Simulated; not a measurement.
# BH₃OSi: single points with varied inputs

Aim: run BH₃OSi under a spread of inputs, and see what each costs and gives.

Method: the settings change from run to run; program: unnamed code, Gaussian basis.

1 further run of the same task is left out (it didn't finish).

## 1. The geometry

The structure was relaxed beforehand with PBE0-D4 in a triple-zeta def2 set.

SMILES `B1O[SiH2]1`, 6 atoms, charge 0, spin multiplicity 1.

Atoms are counted from 1 here; the program's logs count them from 0.

Bond lengths: B1–O2 1.340 Å, B1–Si3 1.899 Å, B1–H4 1.189 Å, O2–Si3 1.753 Å, Si3–H5 1.482 Å, Si3–H6 1.482 Å. Angles: O2–B1–Si3 62.8°, O2–B1–H4 131.5°, Si3–B1–H4 165.7°, B1–O2–Si3 74.4°, B1–Si3–O2 42.8°, B1–Si3–H5 124.3°, B1–Si3–H6 124.3°, O2–Si3–H5 111.3°, O2–Si3–H6 111.3°, H5–Si3–H6 110.8°.

Coordinates:

```xyz
6
BH3OSi
B    -0.9455   -0.5290   -0.3984
O     0.1756   -1.1314    0.0199
Si    0.4711    0.5874    0.1945
H    -1.9688   -0.9700   -0.8142
H     1.5992    1.0284   -0.6586
H     0.7106    0.9505    1.6108
```

## 2. MP2/aug-pcseg-2

Options: atoms shaken by 0.15 Å, relativity set to none, correlated electrons set to all, the search for lower states set to full.

File in.yaml:

```yaml
crystal:
  periodic: [false, false, false]
  atoms:
    - {symbol: B, position_ang: [-1.299850, -0.661227, -0.321703]}
    - {symbol: O, position_ang: [0.275500, -1.216113, -0.019177]}
    - {symbol: Si, position_ang: [0.225560, 0.616518, 0.073852]}
    - {symbol: H, position_ang: [-2.295546, -0.874743, -0.503597]}
    - {symbol: H, position_ang: [1.713693, 1.084648, -0.658657]}
    - {symbol: H, position_ang: [0.491756, 1.045050, 1.604125]}
basis:
  gaussian: {orbitals: aug-pcseg-2}
hamiltonian: {xc: {name: HF}, pseudopotentials: {relativity: none}}
correlation: {method: mp2, electrons: all}
scf: {lower_state_search: full}
```

Started as:

```
$ dft run in.yaml --threads 2 --pin off --events-out ev --progress --plain --max-ram 4352MiB
```

Standard output:

```text
Functional definition: HF
  name "HF"
  cite "Fock, Z. Phys. 61, 126 (1930) doi:10.1007/BF01340294"
  parent pbe
  exchange = exact_x
  correlation = 0
1314 factors; integrals over basis functions are off by at most 8.2e-4 eV
mean field evaluation 1: about -10611.9204 eV, gradient 4.5e1 eV
mean field evaluation 2: about -10611.9227 eV, gradient 4.5e1 eV
mean field evaluation 4: about -10616.6288 eV, gradient 4.0e0 eV
mean field evaluation 8: about -10616.7236 eV, gradient 3.3e-1 eV
mean field -10616.72491431 eV, -390.1574443261 hartree, gradient 7.7e-6 eV, S^2 0.000000; 0 other end points of the search recorded, 0 dependent functions left out
reference -10616.72491431 eV, -390.1574443261 hartree; 15, 15 occupied and 196, 196 virtual orbitals, 1314 factors
second order -14.89271827 eV of doubles, -0.00000000 eV of singles
Total energy: -10631.61763257 eV, -390.7047416279 hartree
```

It took 3.7 s on 2 threads of Arm Neoverse V1, shared host; peak memory 0.46 GiB.

## 3. PBE0/x2c-TZVPPall

This run has charge +1, multiplicity 2, D3(BJ) dispersion, high accuracy.

File in.yaml:

```yaml
crystal:
  periodic: [false, false, false]
  atoms:
    - {symbol: B, position_ang: [-0.945531, -0.528962, -0.398424]}
    - {symbol: O, position_ang: [0.175557, -1.131407, 0.019856]}
    - {symbol: Si, position_ang: [0.471060, 0.587370, 0.194528]}
    - {symbol: H, position_ang: [-1.968809, -0.970008, -0.814227]}
    - {symbol: H, position_ang: [1.599203, 1.028372, -0.658593]}
    - {symbol: H, position_ang: [0.710622, 0.950536, 1.610763]}
basis:
  gaussian: {orbitals: x2c-TZVPPall}
total_charge: 1
magnetization: {spin_polarized: true, initial_magnetization: 1}
hamiltonian: {xc: {name: PBE0}, dispersion: d3bj}
accuracy: high
output: {forces: true}
```

The command is unchanged.

Standard output:

```text
Functional definition: PBE0
  name "PBE0"
  cite "Adamo & Barone, J. Chem. Phys. 110, 6158 (1999) doi:10.1063/1.478522"
  cite "Perdew, Burke & Ernzerhof, Phys. Rev. Lett. 77, 3865 (1996) doi:10.1103/PhysRevLett.77.3865"
  parent pbe
  parameter a = 0.25
  parameter kappa = 0.804
  parameter beta = 0.06672455060314922
  exchange = (1 - a)*pbe_x(kappa = kappa, mu = beta*pi^2/3) + a*exact_x
  correlation = pbe_c(beta = beta)
2450 factors; integrals over basis functions are off by at most 3.6e-9 eV
mean field evaluation 1: about -10640.1620 eV, gradient 6.2e1 eV
mean field evaluation 2: about -10550.6201 eV, gradient 1.4e2 eV
mean field evaluation 4: about -10653.1526 eV, gradient 6.7e0 eV
mean field evaluation 8: about -10653.4073 eV, gradient 2.2e-1 eV
mean field evaluation 16: about -10653.4077 eV, gradient 1.8e-4 eV
mean field -10653.40772361 eV, -391.5055127037 hartree, gradient 7.4e-8 eV, S^2 0.753535; 0 other end points of the search recorded, 0 dependent functions left out
the calculation of the forces begins
reference -10653.40772651 eV, -391.5055128100 hartree; 15, 14 occupied and 131, 132 virtual orbitals, 2450 factors
Total energy: -10653.48308042 eV, -391.5082820154 hartree
Relativity: scalar
Atom 0 at    -0.945531    -0.528962    -0.398424 Å, force    -0.637047    -4.414254    -0.400941 eV/Å
Atom 1 at     0.175557    -1.131407     0.019856 Å, force    -1.874983     2.612864    -0.644447 eV/Å
Atom 2 at     0.471060     0.587370     0.194528 Å, force     3.955353     0.818758     1.576757 eV/Å
Atom 3 at    -1.968809    -0.970008    -0.814227 Å, force    -0.244337     0.742959    -0.070152 eV/Å
Atom 4 at     1.599203     1.028372    -0.658593 Å, force    -0.544959     0.124621    -0.369910 eV/Å
Atom 5 at     0.710622     0.950536     1.610763 Å, force    -0.654027     0.115052    -0.091307 eV/Å
Dipole moment:    -0.259213     0.413753    -0.087295 e Å
```

It took 13 s on 2 threads of Arm Neoverse V1, shared host; peak memory 0.65 GiB.

Largest force 4.478 eV/Å, ⟨S²⟩ 0.754.

## 4. PBEsol/def2-TZVP

This run has the search for lower states set to light.

Changes to in.yaml since step 3:

```diff
@@ -10,7 +10,5 @@
 basis:
-  gaussian: {orbitals: x2c-TZVPPall}
-total_charge: 1
-magnetization: {spin_polarized: true, initial_magnetization: 1}
-hamiltonian: {xc: {name: PBE0}, dispersion: d3bj}
-accuracy: high
+  gaussian: {orbitals: def2-TZVP}
+hamiltonian: {xc: {name: PBEsol}}
+scf: {lower_state_search: light}
 output: {forces: true}
```

Same command.

Standard output:

```text
Functional definition: PBEsol
  name "PBEsol"
  cite "Perdew et al., Phys. Rev. Lett. 100, 136406 (2008) doi:10.1103/PhysRevLett.100.136406"
  cite "Perdew, Burke & Ernzerhof, Phys. Rev. Lett. 77, 3865 (1996) doi:10.1103/PhysRevLett.77.3865"
  parent pbesol
  exchange = pbesol_x
  correlation = pbesol_c
704 factors; their error is unknown
mean field evaluation 1: about -10612.2737 eV, gradient 5.7e1 eV
mean field evaluation 2: about -10559.0949 eV, gradient 1.6e2 eV
mean field evaluation 4: about -10618.2370 eV, gradient 1.3e1 eV
mean field evaluation 8: about -10618.6610 eV, gradient 4.9e-2 eV
mean field evaluation 16: about -10618.6515 eV, gradient 7.0e-5 eV
mean field -10618.65147304 eV, -390.2282440539 hartree, gradient 7.0e-5 eV, S^2 0.000000; 0 other end points of the search recorded, 0 dependent functions left out
the calculation of the forces begins
reference -10618.65151188 eV, -390.2282454809 hartree; 15, 15 occupied and 102, 102 virtual orbitals, 704 factors
Total energy: -10618.65151188 eV, -390.2282454809 hartree
Atom 0 at    -0.945531    -0.528962    -0.398424 Å, force    -0.128587     0.201476    -0.043510 eV/Å
Atom 1 at     0.175557    -1.131407     0.019856 Å, force     0.226896    -0.539225     0.070387 eV/Å
Atom 2 at     0.471060     0.587370     0.194528 Å, force    -0.091410     0.398520    -0.022133 eV/Å
Atom 3 at    -1.968809    -0.970008    -0.814227 Å, force    -0.222128    -0.113216    -0.090835 eV/Å
Atom 4 at     1.599203     1.028372    -0.658593 Å, force     0.179165     0.032501    -0.139744 eV/Å
Atom 5 at     0.710622     0.950536     1.610763 Å, force     0.036064     0.019944     0.225836 eV/Å
Dipole moment:    -0.002957     0.188487     0.005310 e Å
```

Wall time 1.1 s (2 threads of Arm Neoverse V1, shared host).

Largest force 0.589 eV/Å, dipole 0.91 D.

## 5. B2PLYP/cc-pVDZ

Set apart from the defaults: unrestricted orbitals, a grid of angular degree 11.

Changes to in.yaml since step 4:

```diff
@@ -10,5 +10,5 @@
 basis:
-  gaussian: {orbitals: def2-TZVP}
-hamiltonian: {xc: {name: PBEsol}}
-scf: {lower_state_search: light}
+  gaussian: {orbitals: cc-pVDZ, final_grid: {core_spheres: 5, valence_spheres: 4, degree: 11}}
+magnetization: {spin_polarized: true, initial_magnetization: 0}
+hamiltonian: {xc: {name: B2PLYP}}
 output: {forces: true}
```

Same command.

Standard output:

```text
Functional definition: B2PLYP
  name "B2PLYP"
  cite "Grimme, J. Chem. Phys. 124, 034108 (2006) doi:10.1063/1.2148954"
  cite "Becke, Phys. Rev. A 38, 3098 (1988) doi:10.1103/PhysRevA.38.3098"
  cite "Lee, Yang & Parr, Phys. Rev. B 37, 785 (1988) doi:10.1103/PhysRevB.37.785"
  parameter a = 0.53
  parameter c = 0.27
  exchange = (1 - a)*b88_x + a*exact_x
  correlation = (1 - c)*lyp_c + c*(mp2_os + mp2_ss)
571 factors; integrals over basis functions are off by at most 8.9e-4 eV
mean field evaluation 1: about -10637.1910 eV, gradient 2.8e1 eV
mean field evaluation 2: about -10637.2366 eV, gradient 2.8e1 eV
mean field evaluation 4: about -10640.2388 eV, gradient 2.0e0 eV
mean field evaluation 8: about -10640.2647 eV, gradient 2.4e-2 eV
mean field evaluation 16: about -10640.2647 eV, gradient 8.3e-6 eV
mean field -10640.26472457 eV, -391.0225163975 hartree, gradient 1.6e-6 eV, S^2 0.000000; 0 other end points of the search recorded, 0 dependent functions left out
7 core orbitals not correlated: weight in the atoms' cores, before any rotation towards them, 1.000 or more for the frozen orbitals, at most 0.000 for the correlated occupied ones
reference -10640.26479192 eV, -391.0225188727 hartree; 8, 8 occupied and 46, 46 virtual orbitals, 571 factors
second order -12.34772066 eV of doubles, -0.00000000 eV of singles
the calculation of the forces begins
Total energy: -10643.59867650 eV, -391.1450368712 hartree
Atom 0 at    -0.945531    -0.528962    -0.398424 Å, force    -0.467927     0.045190    -0.181753 eV/Å
Atom 1 at     0.175557    -1.131407     0.019856 Å, force     0.167658    -1.399967     0.017666 eV/Å
Atom 2 at     0.471060     0.587370     0.194528 Å, force     0.303992     1.345334     0.165174 eV/Å
Atom 3 at    -1.968809    -0.970008    -0.814227 Å, force    -0.122631    -0.037403    -0.049270 eV/Å
Atom 4 at     1.599203     1.028372    -0.658593 Å, force     0.091619     0.026253    -0.058119 eV/Å
Atom 5 at     0.710622     0.950536     1.610763 Å, force     0.027288     0.020593     0.106302 eV/Å
Dipole moment:    -0.010541     0.216934     0.003317 e Å
```

It took 1.1 s on 2 threads of Arm Neoverse V1, shared host.

Largest force 1.410 eV/Å, dipole 1.04 D, ⟨S²⟩ 0.000.

## 6. HSE06/aug-cc-pVDZ

This run has atoms shaken by 0.03 Å, finite nuclei, a point charge of -1.00 e beside it, D3(BJ) with three-body dispersion.

File in.yaml:

```yaml
crystal:
  periodic: [false, false, false]
  atoms:
    - {symbol: B, position_ang: [-0.928930, -0.566152, -0.460933]}
    - {symbol: O, position_ang: [0.182798, -1.133942, 0.019681]}
    - {symbol: Si, position_ang: [0.473177, 0.522620, 0.158354]}
    - {symbol: H, position_ang: [-1.998459, -0.991784, -0.788313]}
    - {symbol: H, position_ang: [1.562456, 1.064114, -0.654672]}
    - {symbol: H, position_ang: [0.698460, 0.928834, 1.544389]}
basis:
  gaussian: {orbitals: aug-cc-pVDZ, nuclear_model: gaussian, point_charges: [{charge: -1.00, position_ang: [5.425, 0.855, 0.583]}]}
hamiltonian: {xc: {name: HSE06}, dispersion: d3bjatm}
output: {forces: true}
```

Launched as before.

Standard output:

```text
Functional definition: HSE06
  name "HSE06"
  cite "Heyd, Scuseria & Ernzerhof, J. Chem. Phys. 118, 8207 (2003) doi:10.1063/1.1564060"
  cite "Krukau, Vydrov, Izmaylov & Scuseria, J. Chem. Phys. 125, 224106 (2006) doi:10.1063/1.2404663"
  cite "Heyd & Scuseria, J. Chem. Phys. 120, 7274 (2004) doi:10.1063/1.1668634"
  cite "Ernzerhof & Perdew, J. Chem. Phys. 109, 3313 (1998) doi:10.1063/1.476928"
  cite "Perdew, Burke & Ernzerhof, Phys. Rev. Lett. 77, 3865 (1996) doi:10.1103/PhysRevLett.77.3865"
  parent pbe
  parameter a = 0.25
  parameter omega = 0.11/bohr
  # The whole range is PBE's own exchange, as in plane waves. The composition of these papers is wPBEh.
  exchange = pbe_x - a*pbe_x_sr(omega) + a*exact_x_sr(omega)
  correlation = pbe_c
978 factors; integrals over basis functions are off by at most 5.6e-4 eV
158 factors; integrals over basis functions are off by at most 1.5e-6 eV
mean field evaluation 1: about -10637.7738 eV, gradient 5.0e1 eV
mean field evaluation 2: about -10616.7086 eV, gradient 1.1e2 eV
mean field evaluation 4: about -10642.9362 eV, gradient 5.6e0 eV
mean field evaluation 8: about -10643.0240 eV, gradient 3.0e-2 eV
mean field -10643.02396476 eV, -391.1239166040 hartree, gradient 4.2e-5 eV, S^2 0.000000; 0 other end points of the search recorded, 0 dependent functions left out
the calculation of the forces begins
reference -10643.02402862 eV, -391.1239189510 hartree; 15, 15 occupied and 85, 85 virtual orbitals, 978 factors
Total energy: -10643.08197557 eV, -391.1260484620 hartree
Atom 0 at    -0.928930    -0.566152    -0.460933 Å, force    -0.962680     0.447692     0.092252 eV/Å
Atom 1 at     0.182798    -1.133942     0.019681 Å, force     0.019387    -2.989457    -0.203397 eV/Å
Atom 2 at     0.473177     0.522620     0.158354 Å, force     0.671205     2.674014     0.080747 eV/Å
Atom 3 at    -1.998459    -0.991784    -0.788313 Å, force     0.111200    -0.256765    -0.164711 eV/Å
Atom 4 at     1.562456     1.064114    -0.654672 Å, force     0.361411     0.015429    -0.421212 eV/Å
Atom 5 at     0.698460     0.928834     1.544389 Å, force    -0.127539     0.098321     0.622718 eV/Å
Dipole moment:     0.233018     0.229187     0.017317 e Å
```

It took 1.9 s on 2 threads of Arm Neoverse V1, shared host.

Largest force 2.996 eV/Å, dipole 1.57 D.

[end of part 1 of 2]
